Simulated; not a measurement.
# BSiC (doublet): correlated methods under varied settings

What do other methods and options give for BSiC (doublet) at this geometry, and how long do they take?

Computed with an electronic-structure code, Gaussian basis. Level: the settings change from run to run.

22 further runs of the same task are left out: 10 that didn't finish, 12 set aside as unsound or not needed.

### Step 1. The geometry

The geometry is a PBE0/def2-TZVP stationary point (not a proven minimum).

3 atoms, charge 0, spin multiplicity 2.

Atoms are counted from 1 here; the program's logs count them from 0.

Bond lengths: B1–C2 1.370 Å, C2–Si3 1.676 Å. Angles: B1–C2–Si3 180.0°.

### Step 2. CISD/STO-3G

Input file in.yaml:

```yaml
crystal:
  periodic: [false, false, false]
  atoms:
    - {symbol: B, position_ang: [0.000000, 0.000000, -1.472133]}
    - {symbol: C, position_ang: [0.000000, 0.000000, -0.102133]}
    - {symbol: Si, position_ang: [0.000000, 0.000000, 1.574267]}
basis:
  gaussian: {orbitals: STO-3G}
magnetization: {spin_polarized: false, initial_magnetization: 1}
correlation: {active_space: {ras: {orbitals: [12, 1, 6], electrons: 25, max_holes: 2, max_particles: 2}, fixed_orbitals: true}}
accuracy: high
```

Started as:

```console
$ dft run in.yaml --threads 1 --pin off --events-out ev --progress --plain --max-ram 2393MiB
```

The log of the run:

```text
Functional definition: HF
  name "HF"
  cite "Fock, Z. Phys. 61, 126 (1930) doi:10.1007/BF01340294"
  parent pbe
  exchange = exact_x
  correlation = 0
327 factors; integrals over basis functions are off by at most 1.1e-8 eV
mean field evaluation 1: about -9442.5838 eV, gradient 2.1e1 eV
mean field evaluation 2: about -9442.5988 eV, gradient 2.1e1 eV
mean field evaluation 4: about -9445.6391 eV, gradient 3.6e0 eV
mean field evaluation 8: about -9445.9035 eV, gradient 1.5e-1 eV
mean field evaluation 16: about -9443.8582 eV, gradient 2.9e0 eV
mean field evaluation 32: about -9445.9016 eV, gradient 5.4e-8 eV
mean field -9445.90158133 eV, -347.1304804519 hartree, gradient 5.4e-8 eV, S^2 0.750000; 3 other end points of the search recorded, 0 dependent functions left out
reference -9445.90158133 eV, -347.1304804519 hartree; 13, 12 occupied and 6, 7 virtual orbitals, 327 factors
state -9450.33833526 eV, -347.2935281514 hartree
Total energy: -9450.33833526 eV, -347.2935281514 hartree
```

It took 0.78 s on 1 thread of Arm Neoverse V1, shared host.

From the report: 3,707 determinants.

### Step 3. CCSD on ROHF/def2-SVP

Input file in.yaml:

```yaml
crystal:
  periodic: [false, false, false]
  atoms:
    - {symbol: B, position_ang: [0.000000, 0.000000, -1.472133]}
    - {symbol: C, position_ang: [0.000000, 0.000000, -0.102133]}
    - {symbol: Si, position_ang: [0.000000, 0.000000, 1.574267]}
basis:
  gaussian: {orbitals: def2-SVP}
magnetization: {spin_polarized: false, initial_magnetization: 1}
correlation: {method: ccsd, electrons: outside_noble_gas}
```

Same command.

The log of the run (excerpt; [...] marks lines left out):

```text
Functional definition: HF
  name "HF"
  cite "Fock, Z. Phys. 61, 126 (1930) doi:10.1007/BF01340294"
  parent pbe
[...]
456 factors; integrals over basis functions are off by at most 1.3e-3 eV
[...]
mean field -9555.80008397 eV, -351.1691759318 hartree, gradient 9.2e-6 eV, S^2 0.750000; 3 other end points of the search recorded, 0 dependent functions left out
[...]
determinant -9555.80008397 eV, -351.1691759318 hartree, with singles and doubles -9563.18246975 eV, -351.4404736055 hartree
determinant -9554.06471283 eV, -351.1054022190 hartree, with singles and doubles -9561.21467289 eV, -351.3681584047 hartree
7 core orbitals not correlated: weight in the atoms' cores, before any rotation towards them, 1.000 or more for the frozen orbitals, at most 0.000 for the correlated occupied ones
reference -9555.80008397 eV, -351.1691759318 hartree; 6, 5 occupied and 33, 34 virtual orbitals, 456 factors
second order -6.80828932 eV of doubles, -0.02925810 eV of singles
cycle   1  -7.38310568 eV  change   -7.2e-4 eV  update   2.3e-3
[...]
cycle   9  -7.38504489 eV  change    3.3e-6 eV  update   8.0e-6
Total energy: -9563.18512886 eV, -351.4405713258 hartree
```

Run time: 3.3 s. Hardware: 1 thread of Arm Neoverse V1, shared host.

From the report: correlation -7.3850 eV; T1 0.034; largest double amplitude 0.07.

### Step 4. BCCD(T)/STO-3G

in.yaml: that of step 3 with these lines changed.

```diff
@@ -7,4 +7,7 @@
 basis:
-  gaussian: {orbitals: def2-SVP}
+  gaussian: {orbitals: STO-3G}
 magnetization: {spin_polarized: false, initial_magnetization: 1}
-correlation: {method: ccsd, electrons: outside_noble_gas}
+hamiltonian: {xc: {name: PBE}}
+correlation: {method: bccd_t, electrons: all, diis_vectors: 1}
+accuracy: high
+output: {forces: true}
```

Launched as before.

The log of the run (excerpt; [...] marks lines left out):

```text
Functional definition: PBE
  name "PBE"
  cite "Perdew, Burke & Ernzerhof, Phys. Rev. Lett. 77, 3865 (1996) doi:10.1103/PhysRevLett.77.3865"
  parent pbe
[...]
327 factors; integrals over basis functions are off by at most 1.1e-8 eV
[...]
mean field -9464.82548988 eV, -347.8259212638 hartree, gradient 5.3e-8 eV, S^2 0.750000; 0 other end points of the search recorded, 0 dependent functions left out
[...]
reference -9445.46299481 eV, -347.1143626946 hartree; 13, 12 occupied and 6, 7 virtual orbitals, 327 factors
second order -5.03775270 eV of doubles, -0.41663342 eV of singles
cycle   1  -4.61265148 eV  change    8.1e-1 eV  update   1.7e-1
[...]
cycle  80  -5.22775926 eV  change   -1.6e-9 eV  update   2.7e-9
perturbative correction -0.49555184 eV, -0.0182111942 hartree
[...]
Total energy: -9451.18630591 eV, -347.3246904980 hartree
Atom 0 at     0.000000     0.000000    -1.472133 Å, force     0.000000    -0.000000     0.677139 eV/Å
Atom 1 at     0.000000     0.000000    -0.102133 Å, force    -0.000000    -0.000000    -0.603068 eV/Å
Atom 2 at     0.000000     0.000000     1.574267 Å, force     0.000000    -0.000000    -0.074072 eV/Å
Dipole moment:    -0.000000     0.000000     0.218711 e Å
```

Wall time 6 s (1 thread of Arm Neoverse V1, shared host).

From the report: correlation -5.7233 eV; largest double amplitude 0.09.

### Step 5. CISD/pcseg-2

Input file in.yaml:

```yaml
crystal:
  periodic: [false, false, false]
  atoms:
    - {symbol: B, position_ang: [0.000000, 0.000000, -1.472133]}
    - {symbol: C, position_ang: [0.000000, 0.000000, -0.102133]}
    - {symbol: Si, position_ang: [0.000000, 0.000000, 1.574267]}
basis:
  gaussian: {orbitals: pcseg-2}
magnetization: {spin_polarized: false, initial_magnetization: 1}
correlation: {active_space: {ras: {orbitals: [5, 1, 81], electrons: 11, max_holes: 2, max_particles: 2}, fixed_orbitals: true}}
scf: {lower_state_search: off}
```

The command is unchanged.

The log of the run:

```text
Functional definition: HF
  name "HF"
  cite "Fock, Z. Phys. 61, 126 (1930) doi:10.1007/BF01340294"
  parent pbe
  exchange = exact_x
  correlation = 0
these checks for a lower state are left out or cut short: stability, starts, cluster_reference, orbital_swaps, neighbouring_geometries, increment
589 factors; integrals over basis functions are off by at most 9.6e-4 eV
mean field evaluation 1: about -9554.7240 eV, gradient 3.8e1 eV
mean field evaluation 2: about -9554.7926 eV, gradient 3.8e1 eV
mean field evaluation 4: about -9559.8693 eV, gradient 5.6e0 eV
mean field evaluation 8: about -9560.2105 eV, gradient 1.1e0 eV
mean field evaluation 16: about -9560.2192 eV, gradient 1.6e-6 eV
mean field -9560.21921663 eV, -351.3315760617 hartree, gradient 1.6e-6 eV, S^2 0.750000; 0 other end points of the search recorded, 0 dependent functions left out
reference -9560.21921663 eV, -351.3315760617 hartree; 13, 12 occupied and 81, 82 virtual orbitals, 589 factors
state -9567.84168211 eV, -351.6116965016 hartree
Total energy: -9567.84168211 eV, -351.6116965016 hartree
Checks for a lower state left out: stability, starts, cluster_reference, orbital_swaps, neighbouring_geometries, increment
```

Wall time 15 s (1 thread of Arm Neoverse V1, shared host); peak memory 0.33 GiB.

From the report: 112,904 determinants.

### Step 6. The runs in one table

| level | correlated | functions | energy (eV) | time |
| --- | --- | --- | --- | --- |
| CISD/STO-3G | all | 19 | -9450.3383 | 0.78 s |
| CCSD on ROHF/def2-SVP | outside noble gas | 46 | -9563.1851 | 3.3 s |
| BCCD(T)/STO-3G (on PBE orbitals) | all | 19 | -9451.1863 | 6 s |
| CISD/pcseg-2 | outside noble gas | 94 | -9567.8417 | 15 s |

### Step 7. Results

```
quantity                value
    runs                    4
quickest  CISD/STO-3G, 0.78 s
 slowest   CISD/pcseg-2, 15 s
```

What this shows: Total energies in different bases, with other cores or another treatment of relativity can't be set against each other. CISD/pcseg-2 took 19 times as long as CISD/STO-3G; the jobs differ in more than the method.
